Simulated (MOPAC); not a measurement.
# C4H10O (2-methoxypropane) at PM7

Aim: the adiabatic ionisation energy of C4H10O (2-methoxypropane) at PM7, from 2 runs. 

The results are computed with MOPAC 23.2.5.

11 further runs of the same task are left out: 1 that didn't finish, 10 set aside as unsound or not needed.

**The experiment to reproduce.**

CRC Handbook of Chemistry and Physics quotes, for the gas at 298.15 K: heat of formation -60.2 kcal/mol.

The results are compared with them further down.

## Step 1: Starting point

C4H10O has 15 atoms, charge 0, and is taken as a singlet. SMILES: `COC(C)C`. All atoms were displaced at random from a relaxed shape. The run starts from this shape.

Bond lengths: C1–O2 1.389 Å, O2–C3 1.426 Å, C3–C4 1.551 Å, C3–C5 1.496 Å, C1–H6 1.104 Å, C1–H7 1.110 Å, C1–H8 1.081 Å, C3–H9 1.092 Å, C4–H10 1.090 Å, C4–H11 1.103 Å, C4–H12 1.079 Å, C5–H13 1.100 Å, C5–H14 1.084 Å, C5–H15 1.086 Å. Some angles: C1–O2–C3 113.8°, O2–C3–C4 111.3°, O2–C3–C5 107.2°, C4–C3–C5 111.7°, O2–C1–H6 112.1°, O2–C1–H7 112.8°, O2–C1–H8 107.3°, O2–C3–H9 109.4°, C4–C3–H9 107.2°, C5–C3–H9 110.1°.

## Step 2: A structure relaxation at PM7

File calc.mop:

```
GNORM=0.01 DISP CYCLES=300 PRECISE GRADIENTS PM7 AUX(PRECISION=6) T=10M THREADS=1
C4H10O charge 0

C     -1.574258    -0.285641     1.243800
O     -1.106099    -0.320501    -0.063032
C      0.140843     0.345627    -0.246535
C      1.309385    -0.461786     0.377293
C      0.325978     0.537654    -1.718387
H     -0.971149    -0.918436     1.918678
H     -1.603042     0.742324     1.662592
H     -2.580447    -0.680961     1.236004
H      0.113061     1.313893     0.257053
H      2.253384     0.054658     0.204999
H      1.358597    -1.457685    -0.093232
H      1.187047    -0.585147     1.442005
H      1.264845     1.068696    -1.936519
H      0.375447    -0.427726    -2.209200
H     -0.493885     1.123345    -2.123174
```

Run with:

```console
$ mopac calc.mop
```

calc.out:

```text
MOPAC v23.2.5
PM7 CALCULATION RESULTS
[...]
 *  GNORM      - EXIT WHEN GRADIENT NORM DROPS BELOW 0.010
[...]
           Empirical Formula: C4 H10 O  =    15 atoms
      MOLECULAR POINT GROUP   :   C1
[...]
 CYCLE:     1 TIME:   0.003 TIME LEFT: 10.00M  GRAD.:    66.336 HEAT: -57.45722
[...]
 CYCLE:    89 TIME:   0.001 TIME LEFT: 10.00M  GRAD.:     0.010 HEAT: -60.17993
[...]
     SCF FIELD WAS ACHIEVED
[...]
                              SUM =        -60.17993 KCAL/MOL = FINAL HEAT OF FORMATION
          TOTAL ENERGY            =       -921.79093 EV
          ELECTRONIC ENERGY       =      -3654.21668 EV
          CORE-CORE REPULSION     =       2732.42574 EV
          COSMO AREA              =        125.62 SQUARE ANGSTROMS
          COSMO VOLUME            =        113.48 CUBIC ANGSTROMS
          GRADIENT NORM           =          0.00952          =       0.00246 PER ATOM
          IONIZATION POTENTIAL    =          9.826055 EV
          HOMO LUMO ENERGIES (EV) =         -9.826  2.563
          NO. OF FILLED LEVELS    =         16
          MOLECULAR WEIGHT        =         74.1224         POINT GROUP:  C1
[...]
                             CARTESIAN COORDINATES
   1    C       -1.593797336    -0.290266330     1.244900796
   2    O       -1.062621888    -0.305509612    -0.063424885
   3    C        0.180541385     0.375957781    -0.200558760
   4    C        1.313692435    -0.477664326     0.372603575
   5    C        0.313595494     0.549465214    -1.715675343
   6    H       -0.947609343    -0.834959463     1.939423129
   7    H       -1.763527830     0.733649667     1.591096816
   8    H       -2.550725425    -0.815301643     1.127951848
   9    H        0.120962491     1.360884773     0.311446544
  10    H        2.293843906    -0.090922390     0.077972169
  11    H        1.238140243    -1.510988399     0.010641686
  12    H        1.281856831    -0.511977115     1.465633405
  13    H        1.233338355     1.079095197    -1.977399458
[...]
              NET ATOMIC CHARGES AND DIPOLE CONTRIBUTIONS
  ATOM NO.   TYPE          CHARGE      No. of ELECS.   s-Pop       p-Pop
    1          C          -0.197899        4.1979     1.07984     3.11806
    2          O          -0.398992        6.3990     1.88021     4.51879
    3          C           0.155078        3.8449     1.08218     2.76274
    4          C          -0.497429        4.4974     1.06068     3.43675
    5          C          -0.471268        4.4713     1.05789     3.41337
    6          H           0.119803        0.8802     0.88020
    7          H           0.117494        0.8825     0.88251
    8          H           0.143671        0.8563     0.85633
    9          H           0.108600        0.8914     0.89140
   10          H           0.149808        0.8502     0.85019
   11          H           0.161742        0.8383     0.83826
   12          H           0.145119        0.8549     0.85488
[...]
 DIPOLE           X         Y         Z       TOTAL
 POINT-CHG.     0.823     0.802     1.119     1.604
 HYBRID         0.024    -0.181    -0.102     0.209
 SUM            0.847     0.621     1.016     1.462
[...]
 * JOB ENDED NORMALLY *
[...]
```

It took 0.2 s on 1 thread of Arm Neoverse V2, shared host.

Step by step:

```csv
step,energy from the first frame kept (eV),largest force (eV/Å)
0,0.0000,1.5397
4,-0.0968,0.3157
8,-0.1066,0.1408
12,-0.1121,0.0959
16,-0.1143,0.0416
20,-0.1150,0.0209
24,-0.1154,0.0233
28,-0.1164,0.0313
32,-0.1172,0.0211
36,-0.1175,0.0178
40,-0.1176,0.0123
44,-0.1177,0.0089
48,-0.1179,0.0102
52,-0.1179,0.0021
56,-0.1179,0.0016
60,-0.1180,0.0090
64,-0.1180,0.0092
68,-0.1181,0.0005
72,-0.1181,0.0004
76,-0.1181,0.0006
80,-0.1181,0.0016
84,-0.1181,0.0004
88,-0.1181,0.0002
```

After the run. Bond lengths: C1–O2 1.412 Å, O2–C3 1.424 Å, C3–C4 1.530 Å, C3–C5 1.531 Å, C1–H6 1.094 Å, C1–H7 1.094 Å, C1–H8 1.098 Å, C3–H9 1.112 Å, C4–H10 1.094 Å, C4–H11 1.097 Å, C4–H12 1.094 Å, C5–H13 1.093 Å, C5–H14 1.097 Å, C5–H15 1.097 Å. Some angles: C1–O2–C3 114.4°, O2–C3–C4 110.1°, O2–C3–C5 103.0°, C4–C3–C5 111.7°, O2–C1–H6 111.1°, O2–C1–H7 111.2°, O2–C1–H8 102.9°, O2–C3–H9 109.4°, C4–C3–H9 111.2°, C5–C3–H9 111.1°.

## Step 3: The doublet cation: a structure relaxation at PM7

File input.mop:

```
PM7 CHARGE=1 DISP CYCLES=300 GNORM=0.05 AUX(PRECISION=9) THREADS=1
C4H10O

C     -1.593797 1    -0.290266 1     1.244901 1
O     -1.062622 1    -0.305510 1    -0.063425 1
C      0.180541 1     0.375958 1    -0.200559 1
C      1.313692 1    -0.477664 1     0.372604 1
C      0.313595 1     0.549465 1    -1.715675 1
H     -0.947609 1    -0.834959 1     1.939423 1
H     -1.763528 1     0.733650 1     1.591097 1
H     -2.550725 1    -0.815302 1     1.127952 1
H      0.120962 1     1.360885 1     0.311447 1
H      2.293844 1    -0.090922 1     0.077972 1
H      1.238140 1    -1.510988 1     0.010642 1
H      1.281857 1    -0.511977 1     1.465633 1
H      1.233338 1     1.079095 1    -1.977399 1
H      0.319899 1    -0.423522 1    -2.222830 1
H     -0.537258 1     1.112576 1    -2.118851 1
```

Run with:

```console
$ mopac input.mop
```

input.out, cut to the lines that bear on the results:

```text
MOPAC v23.2.5
PM7 CALCULATION RESULTS
[...]
 *  GNORM      - EXIT WHEN GRADIENT NORM DROPS BELOW 0.050
[...]
           Empirical Formula: C4 H10 O  =    15 atoms
      MOLECULAR POINT GROUP   :   C1
[...]
 CYCLE:     1 TIME:   0.006 TIME LEFT:  2.00D  GRAD.:    55.362 HEAT:  153.5779
[...]
 CYCLE:    95 TIME:   0.002 TIME LEFT:  2.00D  GRAD.:     0.363 HEAT:  149.5764
[...]
     SCF FIELD WAS ACHIEVED
[...]
                              SUM =        149.57636 KCAL/MOL = FINAL HEAT OF FORMATION
          TOTAL ENERGY            =       -912.69423 EV
          ELECTRONIC ENERGY       =      -3633.97394 EV
          CORE-CORE REPULSION     =       2721.27970 EV
          COSMO AREA              =        126.33 SQUARE ANGSTROMS
          COSMO VOLUME            =        114.06 CUBIC ANGSTROMS
          GRADIENT NORM           =          0.36329          =       0.09380 PER ATOM
          IONIZATION POTENTIAL    =         17.326433 EV
          ALPHA SOMO LUMO (EV)    =        -17.326 -5.278
          BETA  SOMO LUMO (EV)    =        -17.349 -8.264
          NO. OF ALPHA ELECTRONS  =         16
          NO. OF BETA  ELECTRONS  =         15
          MOLECULAR WEIGHT        =         74.1224         POINT GROUP:  Cs
[...]
                             CARTESIAN COORDINATES
[...]
              NET ATOMIC CHARGES AND DIPOLE CONTRIBUTIONS
  ATOM NO.   TYPE          CHARGE      No. of ELECS.   s-Pop       p-Pop
    1          C          -0.360250        4.3602     1.11558     3.24467
    2          O           0.224363        5.7756     1.90012     3.87552
    3          C           0.035332        3.9647     1.12817     2.83650
    4          C          -0.486185        4.4862     1.06125     3.42493
    5          C          -0.485116        4.4851     1.06145     3.42367
    6          H           0.251796        0.7482     0.74820
    7          H           0.204051        0.7959     0.79595
    8          H           0.250677        0.7493     0.74932
    9          H           0.176800        0.8232     0.82320
   10          H           0.215943        0.7841     0.78406
   11          H           0.193198        0.8068     0.80680
   12          H           0.185244        0.8148     0.81476
[...]
                    (S**2)  =    0.758100
[...]
 * JOB ENDED NORMALLY *
[...]
```

It took 0.28 s on 1 thread of Arm Neoverse V2, shared host.

Step by step:

```csv
step,energy from the first frame kept (eV),largest force (eV/Å)
0,0.0000,1.1473
4,-0.0825,0.6549
8,-0.0926,0.3386
12,-0.0975,0.0772
16,-0.1038,0.1001
20,-0.1130,0.2014
24,-0.1263,0.2574
28,-0.1437,0.1175
32,-0.1576,0.1423
36,-0.1682,0.0958
40,-0.1709,0.0441
44,-0.1724,0.0901
48,-0.1733,0.0379
52,-0.1734,0.0067
56,-0.1734,0.0071
60,-0.1734,0.0070
64,-0.1734,0.0078
68,-0.1735,0.0043
72,-0.1735,0.0128
76,-0.1735,0.0034
80,-0.1735,0.0054
84,-0.1735,0.0023
88,-0.1735,0.0046
92,-0.1735,0.0028
94,-0.1735,0.0081
```

After the run. Bond lengths: C1–O2 1.375 Å, O2–C3 1.459 Å, C3–C4 1.515 Å, C3–C5 1.516 Å, C1–H6 1.125 Å, C1–H7 1.100 Å, C1–H8 1.125 Å, C3–H9 1.115 Å, C4–H10 1.110 Å, C4–H11 1.103 Å, C4–H12 1.101 Å, C5–H13 1.110 Å, C5–H14 1.103 Å, C5–H15 1.101 Å. Some angles: C1–O2–C3 117.6°, O2–C3–C4 101.8°, O2–C3–C5 101.9°, C4–C3–C5 114.0°, O2–C1–H6 106.1°, O2–C1–H7 117.9°, O2–C1–H8 106.2°, O2–C3–H9 112.1°, C4–C3–H9 113.0°, C5–C3–H9 112.9°.

## Step 4: Results

At PM7:

```
                                                               quantity           value
                                    run 1, PM7: total energy at the end    -33.87519 Eh
                                              run 1, PM7: dipole moment          1.46 D
                                                run 1, PM7: HOMO energy        -9.83 eV
                                                run 1, PM7: LUMO energy         2.56 eV
                                              run 1, PM7: HOMO–LUMO gap        12.39 eV
                                          run 1, PM7: dispersion energy    -3.11 kJ/mol
                                          run 1, PM7: heat of formation  -60.2 kcal/mol
                                doublet cation: total energy at the end    -33.54089 Eh
                             doublet cation: HOMO energy (over α and β)       -17.33 eV
                             doublet cation: LUMO energy (over α and β)        -8.26 eV
                                      doublet cation: dispersion energy    -3.18 kJ/mol
                                      doublet cation: heat of formation  149.6 kcal/mol
                                                   doublet cation: ⟨S²⟩           0.758
adiabatic ionisation energy (to the doublet cation, no zero-point term)        9.096 eV
```

**Reading.** The adiabatic ionisation energy (to the doublet cation, no zero-point term) is 9.10 eV (210 kcal/mol). The optimisation (run 1, PM7) took 88 steps and changed the energy by -0.118 eV. The measured heat of formation at 298 K is -60.2 kcal/mol (CRC Handbook of Chemistry and Physics); the method is off by +0.0 kcal/mol. The optimisation (doublet cation) took 94 steps and changed the energy by -0.174 eV.
